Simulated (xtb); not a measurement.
xtb input (GFN1-xTB):

```bash
xtb mol.xyz --gfn 1 --sp --chrg 0 --uhf 0
```
mol.xyz:
```
8

C      0.00340141    -0.00638779    -1.24205632
Si    -0.00173623     0.00326060     0.63399891
H      0.01183572    -1.02821844    -1.62563804
H     -0.88242631     0.49513333    -1.63592148
H      0.88398944     0.50792232    -1.63114986
H     -0.01319887     1.39426270     1.14918674
H     -1.20047879    -0.69691575     1.15669009
H      1.20417751    -0.67950585     1.16318579
```

Output:

```
           -------------------------------------------------
          |                Calculation Setup                |
           -------------------------------------------------

           -------------------------------------------------
          |                 G F N 1 - x T B                 |
           -------------------------------------------------

        Reference                      10.1021/acs.jctc.7b00118
      * Hamiltonian:
        H0-scaling (s, p, d)           1.850000    2.250000    2.000000
        zeta-weighting                 0.000000
      * Dispersion:
        s8                             2.400000
        a1                             0.630000
        a2                             5.000000
        s9                             0.000000
      * Repulsion:
        kExp                           1.500000
        rExp                           1.000000
      * Coulomb:
        alpha                          2.000000
        third order                    atomic
        anisotropic                    false
      * Halogen bond correction:
        rad-scale                      1.300000
        damping                        0.440000

          ...................................................
          :                      SETUP                      :
          :.................................................:
          :  # basis functions                  26          :
          :  # atomic orbitals                  25          :
          :  # shells                           17          :
          :  # electrons                        14          :
          :  # halogen bonds                     0          :
          :  max. iterations                   250          :
          :  Hamiltonian                  GFN1-xTB          :
          :  restarted?                      false          :
          :  GBSA solvation                  false          :
          :  PC potential                    false          :
          :  electronic temp.          300.0000000     K    :
          :  accuracy                    1.0000000          :
          :  -> integral cutoff          0.2500000E+02      :
          :  -> integral neglect         0.1000000E-07      :
          :  -> SCF convergence          0.1000000E-05 Eh   :
          :  -> wf. convergence          0.2000000E-04 e    :
          :  Broyden damping             0.4000000          :
          :  net charge                          0          :
          :  unpaired electrons                  0          :
          ...................................................

 iter      E             dE          RMSdq      gap      omega  full diag
   1     -7.2751245 -0.727512E+01  0.638E+00    6.95       0.0  T
   2     -7.2862591 -0.111346E-01  0.381E+00    6.94       1.0  T
   3     -7.2865454 -0.286323E-03  0.515E-01    6.87       1.0  T
   4     -7.2874251 -0.879740E-03  0.142E-01    6.98       1.0  T
   5     -7.2875621 -0.136940E-03  0.247E-02    6.94       1.4  T
   6     -7.2875677 -0.559741E-05  0.762E-04    6.93      46.4  T
   7     -7.2875677 -0.191244E-09  0.289E-04    6.93     122.3  T
   8     -7.2875677 -0.397563E-09  0.102E-04    6.93     348.2  T
   9     -7.2875677 -0.339728E-10  0.327E-05    6.93    1080.5  T

   *** convergence criteria satisfied after 9 iterations ***

         #    Occupation            Energy/Eh            Energy/eV
      -------------------------------------------------------------
         1        2.0000           -0.6454893             -17.5647
         2        2.0000           -0.6021662             -16.3858
         3        2.0000           -0.5225096             -14.2182
         4        2.0000           -0.5225096             -14.2182
         5        2.0000           -0.4664894             -12.6938
         6        2.0000           -0.4664894             -12.6938
         7        2.0000           -0.4510585             -12.2739 (HOMO)
         8                         -0.1964442              -5.3455 (LUMO)
         9                         -0.1760205              -4.7898
        10                         -0.1760205              -4.7898
        11                         -0.1118494              -3.0436
        12                         -0.1007335              -2.7411
       ...                                ...                  ...
        25                          1.3010036              35.4021
      -------------------------------------------------------------
                  HL-Gap            0.2546143 Eh            6.9284 eV
             Fermi-level           -0.3237513 Eh           -8.8097 eV

 SCC (total)                   0 d,  0 h,  0 min,  0.008 sec
 SCC setup                      ...        0 min,  0.000 sec (  1.168%)
 Dispersion                     ...        0 min,  0.000 sec (  0.906%)
 classical contributions        ...        0 min,  0.000 sec (  0.236%)
 integral evaluation            ...        0 min,  0.002 sec ( 20.697%)
 iterations                     ...        0 min,  0.001 sec ( 19.794%)
 molecular gradient             ...        0 min,  0.004 sec ( 54.647%)
 printout                       ...        0 min,  0.000 sec (  2.274%)

         :::::::::::::::::::::::::::::::::::::::::::::::::::::
         ::                     SUMMARY                     ::
         :::::::::::::::::::::::::::::::::::::::::::::::::::::
         :: total energy              -7.204036331804 Eh    ::
         :: gradient norm              0.026584268245 Eh/a0 ::
         :: HOMO-LUMO gap              6.928407473849 eV    ::
         ::.................................................::
         :: SCC energy                -7.287567671851 Eh    ::
         :: -> electrostatic           0.003726465921 Eh    ::
         :: repulsion energy           0.085217145675 Eh    ::
         :: dispersion energy         -0.001685805628 Eh    ::
         :: halogen bond corr.         0.000000000000 Eh    ::
         :: add. restraining           0.000000000000 Eh    ::
         :: total charge              -0.000000000000 e     ::
         :::::::::::::::::::::::::::::::::::::::::::::::::::::

           -------------------------------------------------
          |                Property Printout                |
           -------------------------------------------------

    * Orbital Energies and Occupations

         #    Occupation            Energy/Eh            Energy/eV
      -------------------------------------------------------------
         1        2.0000           -0.6454893             -17.5647
         2        2.0000           -0.6021662             -16.3858
         3        2.0000           -0.5225096             -14.2182
         4        2.0000           -0.5225096             -14.2182
         5        2.0000           -0.4664894             -12.6938
         6        2.0000           -0.4664894             -12.6938
         7        2.0000           -0.4510585             -12.2739 (HOMO)
         8                         -0.1964442              -5.3455 (LUMO)
         9                         -0.1760205              -4.7898
        10                         -0.1760205              -4.7898
        11                         -0.1118494              -3.0436
        12                         -0.1007335              -2.7411
        13                         -0.1007335              -2.7411
        14                         -0.0596950              -1.6244
        15                         -0.0596950              -1.6244
        16                         -0.0483579              -1.3159
        17                         -0.0205612              -0.5595
        18                         -0.0205612              -0.5595
       ...                                ...                  ...
Note: The following floating-point exceptions are signalling: IEEE_DENORMAL
normal termination of xtb
        25                          1.3010036              35.4021
      -------------------------------------------------------------
                  HL-Gap            0.2546143 Eh            6.9284 eV
             Fermi-level           -0.3237513 Eh           -8.8097 eV

  Mulliken/CM5 charges         n(s)   n(p)   n(d)
     1C    -0.19589 -0.30533   1.006  3.190  0.000
     2Si    0.23555 -0.05974   1.307  1.933  0.525
     3H     0.06087  0.11519   0.939  0.000  0.000
     4H     0.06087  0.11519   0.939  0.000  0.000
     5H     0.06087  0.11519   0.939  0.000  0.000
     6H    -0.07409  0.00650   1.074  0.000  0.000
     7H    -0.07409  0.00650   1.074  0.000  0.000
     8H    -0.07409  0.00650   1.074  0.000  0.000

Wiberg/Mayer (AO) data.
largest (>0.10) Wiberg bond orders for each atom

 ---------------------------------------------------------------------------
     #   Z sym  total        # sym  WBO       # sym  WBO       # sym  WBO
 ---------------------------------------------------------------------------
     1   6 C    3.950 --     2 Si   1.103     4 H    0.931     3 H    0.931
                             5 H    0.931
     2  14 Si   4.092 --     1 C    1.103     7 H    0.936     8 H    0.936
                             6 H    0.936
     3   1 H    0.996 --     1 C    0.931
     4   1 H    0.996 --     1 C    0.931
     5   1 H    0.996 --     1 C    0.931
     6   1 H    0.990 --     2 Si   0.936
     7   1 H    0.990 --     2 Si   0.936
     8   1 H    0.990 --     2 Si   0.936
 ---------------------------------------------------------------------------

Topologies differ in total number of bonds
Writing topology from bond orders to xtbtopo.mol

 dipole moment from electron density (au)
     X       Y       Z
   0.0014  -0.0027  -0.5232  total (Debye):    1.330

           -------------------------------------------------
          | TOTAL ENERGY               -7.204036331804 Eh   |
          | GRADIENT NORM               0.026584268245 Eh/α |
          | HOMO-LUMO GAP               6.928407473849 eV   |
           -------------------------------------------------

------------------------------------------------------------------------
------------------------------------------------------------------------
 total:
 SCF:
```
